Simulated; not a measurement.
# AlSiH (triplet): correlated methods under varied settings at angle Al2–Si1–H3 = 85.0°

Aim: run AlSiH (triplet) at one geometry under a spread of methods and options, and see what each costs and gives.

The runs use an electronic-structure code, Gaussian basis; the settings change from run to run.

11 further runs of the same task are left out: 1 for a mislabelled method, 10 that didn't finish.

## 1. What is computed

The geometry derives from a PBE0/def2-TZVP stationary point (not a proven minimum). One angle is set to the value named; bond lengths are kept.

3 atoms, charge 0, spin multiplicity 3.

Atoms are counted from 1 here; the program's logs count them from 0.

Bond lengths: Si1–Al2 2.390 Å, Si1–H3 1.598 Å. Angles: Al2–Si1–H3 85.0°.

## 2. HF/6-31G

Input file in.yaml:

```yaml
crystal:
  periodic: [false, false, false]
  atoms:
    - {symbol: Si, position_ang: [0.000000, 0.236787, 1.128477]}
    - {symbol: Al, position_ang: [0.000000, -0.312021, -1.198084]}
    - {symbol: H, position_ang: [0.000000, 1.754600, 0.627309]}
basis:
  gaussian: {orbitals: 6-31G}
magnetization: {spin_polarized: true, initial_magnetization: 2}
hamiltonian: {xc: hf}
accuracy: high
output: {forces: true, orbitals: {seedname: orbitals}}
```

Started as:

```console
$ dft run in.yaml --threads 1 --pin off --events-out ev --progress --plain --max-ram 2393MiB
```

The log of the run:

```text
Functional definition: HF
  name "HF"
  cite "Fock, Z. Phys. 61, 126 (1930) doi:10.1007/BF01340294"
  parent pbe
  exchange = exact_x
  correlation = 0
591 factors; integrals over basis functions are off by at most 2.6e-9 eV
mean field evaluation 1: about -14456.4652 eV, gradient 6.0e0 eV
mean field evaluation 2: about -14456.4684 eV, gradient 6.0e0 eV
mean field evaluation 4: about -14457.1084 eV, gradient 1.1e0 eV
mean field evaluation 8: about -14457.1682 eV, gradient 2.2e-1 eV
mean field evaluation 16: about -14457.1780 eV, gradient 1.7e-8 eV
mean field evaluation 32: about -14453.4151 eV, gradient 3.7e0 eV
mean field evaluation 64: about -14453.7354 eV, gradient 4.5e0 eV
mean field -14457.17797306 eV, -531.2914910827 hartree, gradient 1.8e-8 eV, S^2 2.066538; 0 other end points of the search recorded, 0 dependent functions left out
the calculation of the forces begins
reference -14457.17797306 eV, -531.2914910827 hartree; 15, 13 occupied and 13, 15 virtual orbitals, 591 factors
Total energy: -14457.17797306 eV, -531.2914910827 hartree
Atom 0 at     0.000000     0.236787     1.128477 Å, force    -0.000000     0.889743     0.928386 eV/Å
Atom 1 at     0.000000    -0.312021    -1.198084 Å, force     0.000000    -0.424294    -1.272382 eV/Å
Atom 2 at     0.000000     1.754600     0.627309 Å, force     0.000000    -0.465448     0.343996 eV/Å
Dipole moment:    -0.000000    -0.204699    -0.405281 e Å
```

Run time: 0.81 s. Hardware: 1 thread of Arm Neoverse V1, shared host.

From the report: ⟨S²⟩ of the determinant 2.067 (pure triplet: 2.00).

## 3. CASSCF(4,7)/6-31G

Input file in.yaml:

```yaml
crystal:
  periodic: [false, false, false]
  atoms:
    - {symbol: Si, position_ang: [0.000000, 0.236787, 1.128477]}
    - {symbol: Al, position_ang: [0.000000, -0.312021, -1.198084]}
    - {symbol: H, position_ang: [0.000000, 1.754600, 0.627309]}
basis:
  gaussian: {orbitals: 6-31G}
magnetization: {spin_polarized: false, initial_magnetization: 2}
correlation: {active_space: {window: {electrons: 4, orbitals: 7}}}
output: {forces: true}
```

The command is unchanged.

The log of the run, shortened:

```text
Functional definition: HF
  name "HF"
  cite "Fock, Z. Phys. 61, 126 (1930) doi:10.1007/BF01340294"
  parent pbe
[...]
310 factors; integrals over basis functions are off by at most 2.1e-4 eV
[...]
mean field -14457.01103488 eV, -531.2853562178 hartree, gradient 3.1e-6 eV, S^2 2.000000; 2 other end points of the search recorded, 0 dependent functions left out
reference -14457.01103488 eV, -531.2853562178 hartree; 15, 13 occupied and 13, 15 virtual orbitals, 310 factors
state -14458.04917831 eV, -531.3235072851 hartree
[...]
Total energy: -14458.04917831 eV, -531.3235072851 hartree
Atom 0 at     0.000000     0.236787     1.128477 Å, force     0.000000     0.811034     0.948737 eV/Å
Atom 1 at     0.000000    -0.312021    -1.198084 Å, force    -0.000000    -0.354708    -1.206777 eV/Å
Atom 2 at     0.000000     1.754600     0.627309 Å, force    -0.000000    -0.456326     0.258041 eV/Å
Dipole moment:    -0.000000    -0.189052    -0.457444 e Å
```

Wall time 0.99 s (1 thread of Arm Neoverse V1, shared host).

From the report: 441 determinants; active occupations 1.90, 1.01, 0.98, 0.05, 0.04, 0.02, 0.00.

## 4. MP2 on UHF/6-31G

Input file in.yaml:

```yaml
crystal:
  periodic: [false, false, false]
  atoms:
    - {symbol: Si, position_ang: [0.000000, 0.236787, 1.128477]}
    - {symbol: Al, position_ang: [0.000000, -0.312021, -1.198084]}
    - {symbol: H, position_ang: [0.000000, 1.754600, 0.627309]}
basis:
  gaussian: {orbitals: 6-31G, fitting: {mean_field: def2-universal-jkfit}, point_charges: [{charge: -0.50, position_ang: [4.502, -0.645, -0.584]}]}
magnetization: {spin_polarized: true, initial_magnetization: 2}
hamiltonian: {pseudopotentials: {relativity: none}}
correlation: {method: mp2, electrons: all}
```

Same command.

The log of the run:

```text
Functional definition: HF
  name "HF"
  cite "Fock, Z. Phys. 61, 126 (1930) doi:10.1007/BF01340294"
  parent pbe
  exchange = exact_x
  correlation = 0
274 factors; integrals over basis functions are off by at most 1.0e-1 eV
mean field evaluation 1: about -14456.5312 eV, gradient 6.2e0 eV
mean field evaluation 2: about -14457.1014 eV, gradient 2.5e0 eV
mean field evaluation 4: about -14457.2398 eV, gradient 4.9e-1 eV
mean field evaluation 8: about -14457.2718 eV, gradient 6.9e-4 eV
mean field evaluation 16: about -14457.2438 eV, gradient 4.8e-1 eV
mean field -14457.27177257 eV, -531.2949381511 hartree, gradient 2.1e-6 eV, S^2 2.066038; 4 other end points of the search recorded, 0 dependent functions left out
reference -14457.27177257 eV, -531.2949381511 hartree; 15, 13 occupied and 13, 15 virtual orbitals, 274 factors
second order -1.83212362 eV of doubles, -0.00000000 eV of singles
Total energy: -14459.10389619 eV, -531.3622674523 hartree
```

It took 0.24 s on 1 thread of Arm Neoverse V1, shared host.

From the report: ⟨S²⟩ of the determinant 2.066 (pure triplet: 2.00).

## 5. CCSD(T) on UHF/6-31G*

Input file in.yaml:

```yaml
crystal:
  periodic: [false, false, false]
  atoms:
    - {symbol: Si, position_ang: [0.000000, 0.236787, 1.128477]}
    - {symbol: Al, position_ang: [0.000000, -0.312021, -1.198084]}
    - {symbol: H, position_ang: [0.000000, 1.754600, 0.627309]}
basis:
  gaussian: {orbitals: "6-31G*"}
magnetization: {spin_polarized: true, initial_magnetization: 2}
correlation: {method: ccsd_t, electrons: outside_noble_gas, diis_vectors: 2}
```

Launched as before.

The log of the run, shortened:

```text
Functional definition: HF
  name "HF"
  cite "Fock, Z. Phys. 61, 126 (1930) doi:10.1007/BF01340294"
  parent pbe
[...]
362 factors; integrals over basis functions are off by at most 1.1e-3 eV
[...]
mean field -14457.95077577 eV, -531.3198910584 hartree, gradient 3.9e-6 eV, S^2 2.068314; 8 other end points of the search recorded, 0 dependent functions left out
determinant -14457.95077577 eV, -531.3198910584 hartree, with singles and doubles -14461.64987383 eV, -531.4558304048 hartree
determinant -14456.11020484 eV, -531.2522513245 hartree, with singles and doubles -14459.53371568 eV, -531.3780630272 hartree
determinant -14455.80607391 eV, -531.2410747191 hartree, with singles and doubles -14459.27145966 eV, -531.3684252964 hartree
determinant -14455.73977776 eV, -531.2386383805 hartree, with singles and doubles -14459.57950934 eV, -531.3797459132 hartree
determinant -14455.08062039 eV, -531.2144147939 hartree, with singles and doubles -14458.10132342 eV, -531.3254235826 hartree
10 core orbitals not correlated: weight in the atoms' cores, before any rotation towards them, 1.000 or more for the frozen orbitals, at most 0.000 for the correlated occupied ones
reference -14457.95077577 eV, -531.3198910584 hartree; 5, 3 occupied and 25, 27 virtual orbitals, 362 factors
second order -2.77669948 eV of doubles, -0.00000000 eV of singles
cycle   1  -3.69895070 eV  change    1.5e-4 eV  update   2.4e-3
[...]
cycle  13  -3.69998421 eV  change    5.3e-6 eV  update   4.2e-6
perturbative correction -0.15304383 eV, -0.0056242571 hartree
Total energy: -14461.80380381 eV, -531.4614872272 hartree
```

Run time: 1.6 s. Hardware: 1 thread of Arm Neoverse V1, shared host.

From the report: ⟨S²⟩ of the determinant 2.068 (pure triplet: 2.00); correlation -3.8530 eV; T1 0.040; largest double amplitude 0.09.

## 6. MP2 on ROHF/aug-cc-pVDZ

Input file in.yaml:

```yaml
crystal:
  periodic: [false, false, false]
  atoms:
    - {symbol: Si, position_ang: [0.000000, 0.236787, 1.128477]}
    - {symbol: Al, position_ang: [0.000000, -0.312021, -1.198084]}
    - {symbol: H, position_ang: [0.000000, 1.754600, 0.627309]}
basis:
  gaussian: {orbitals: aug-cc-pVDZ}
magnetization: {spin_polarized: false, initial_magnetization: 2}
correlation: {method: mp2, electrons: outside_noble_gas}
output: {forces: true}
```

Launched as before.

The log of the run, shortened:

```text
Functional definition: HF
  name "HF"
  cite "Fock, Z. Phys. 61, 126 (1930) doi:10.1007/BF01340294"
  parent pbe
[...]
636 factors; integrals over basis functions are off by at most 7.8e-4 eV
[...]
mean field -14458.74271663 eV, -531.3489943482 hartree, gradient 2.7e-6 eV, S^2 2.000000; 2 other end points of the search recorded, 0 dependent functions left out
[...]
10 core orbitals not correlated: weight in the atoms' cores, before any rotation towards them, 1.000 or more for the frozen orbitals, at most 0.000 for the correlated occupied ones
reference -14458.74271663 eV, -531.3489943482 hartree; 5, 3 occupied and 48, 50 virtual orbitals, 636 factors
second order -3.49517952 eV of doubles, -0.09585405 eV of singles
[...]
Total energy: -14462.33375019 eV, -531.4809623975 hartree
Atom 0 at     0.000000     0.236787     1.128477 Å, force     0.000000     0.691348     0.477505 eV/Å
Atom 1 at     0.000000    -0.312021    -1.198084 Å, force    -0.000000     0.027022    -0.494489 eV/Å
Atom 2 at     0.000000     1.754600     0.627309 Å, force    -0.000000    -0.718370     0.016983 eV/Å
Dipole moment:     0.000000    -0.165332    -0.405720 e Å
```

Run time: 2.4 s. Hardware: 1 thread of Arm Neoverse V1, shared host.

## 7. MRCISD+Q(relaxed)(4,7)/def2-SVP

in.yaml: that of step 6 with these lines changed.

```diff
@@ -7,5 +7,4 @@
 basis:
-  gaussian: {orbitals: aug-cc-pVDZ}
+  gaussian: {orbitals: def2-SVP}
 magnetization: {spin_polarized: false, initial_magnetization: 2}
-correlation: {method: mp2, electrons: outside_noble_gas}
-output: {forces: true}
+correlation: {method: fic_mrcisd_q_relaxed, electrons: outside_noble_gas, active_space: {window: {electrons: 4, orbitals: 7}}}
```

Launched as before.

The log of the run, shortened:

```text
Functional definition: HF
  name "HF"
  cite "Fock, Z. Phys. 61, 126 (1930) doi:10.1007/BF01340294"
  parent pbe
[...]
377 factors; integrals over basis functions are off by at most 1.3e-3 eV
[...]
mean field -14453.86289980 eV, -531.1696643875 hartree, gradient 2.7e-6 eV, S^2 2.000000; 2 other end points of the search recorded, 0 dependent functions left out
reference -14453.86289980 eV, -531.1696643875 hartree; 15, 13 occupied and 26, 28 virtual orbitals, 377 factors
state -14454.94743447 eV, -531.2095203014 hartree
contracted CI cycle   1: correlation -0.00000000 eV, -0.0000000000 hartree, residual 1.15e1 eV
contracted CI cycle   2: correlation -2.96207217 eV, -0.1088541445 hartree, residual 2.11e0 eV
contracted CI cycle   3: correlation -3.07908654 eV, -0.1131543433 hartree, residual 7.01e-1 eV
contracted CI cycle   4: correlation -3.09169726 eV, -0.1136177787 hartree, residual 2.98e-1 eV
contracted CI cycle   5: correlation -3.09462017 eV, -0.1137251935 hartree, residual 1.51e-1 eV
contracted CI cycle   6: correlation -3.09534487 eV, -0.1137518260 hartree, residual 8.13e-2 eV
contracted CI cycle   7: correlation -3.09556036 eV, -0.1137597452 hartree, residual 4.28e-2 eV
contracted CI cycle   8: correlation -3.09561979 eV, -0.1137619290 hartree, residual 2.18e-2 eV
contracted CI cycle   9: correlation -3.09563415 eV, -0.1137624568 hartree, residual 9.58e-3 eV
contracted CI cycle  10: correlation -3.09563686 eV, -0.1137625564 hartree, residual 4.24e-3 eV
contracted CI cycle  11: correlation -3.09563736 eV, -0.1137625745 hartree, residual 1.80e-3 eV
contracted CI cycle  12: correlation -3.09563745 eV, -0.1137625781 hartree, residual 8.21e-4 eV
state -14454.94743447 eV, -531.2095203014 hartree; corrected -14458.32533566 eV, -531.3336558805 hartree
Total energy: -14458.32533566 eV, -531.3336558805 hartree
```

It took 3.5 s on 1 thread of Arm Neoverse V1, shared host.

From the report: 216 determinants; active occupations 1.89, 1.00, 0.98, 0.05, 0.04, 0.02, 0.00.

## 8. The runs in one table

Where basis and cores are those of an earlier FCI/6-31G run (-14459.7038 eV), and the state is the same kind, the miss against it is given.

```
                                   level         correlated  functions  energy (eV)  from FCI (meV)    time
                                HF/6-31G                            28  -14457.1780          2525.9  0.81 s
                       CASSCF(4,7)/6-31G                            28  -14458.0492          1654.7  0.99 s
MP2 on UHF/6-31G (beside a point charge)                all         28  -14459.1039                  0.24 s
                   CCSD(T) on UHF/6-31G*  outside noble gas         40  -14461.8038                   1.6 s
                 MP2 on ROHF/aug-cc-pVDZ  outside noble gas         63  -14462.3338                   2.4 s
         MRCISD+Q(relaxed)(4,7)/def2-SVP  outside noble gas         41  -14458.3253                   3.5 s
```

## 9. Results

```
quantity                                             value
    runs                                                 6
quickest  MP2 on UHF/6-31G (beside a point charge), 0.24 s
 slowest            MRCISD+Q(relaxed)(4,7)/def2-SVP, 3.5 s
```

**Reading.** Total energies in different bases, with other cores or another treatment of relativity can't be set against each other. MRCISD+Q(relaxed)(4,7)/def2-SVP took 15 times as long as MP2 on UHF/6-31G (beside a point charge); the jobs differ in more than the method. Hartree-Fock, CASSCF and CASCI lack dynamic correlation by design.
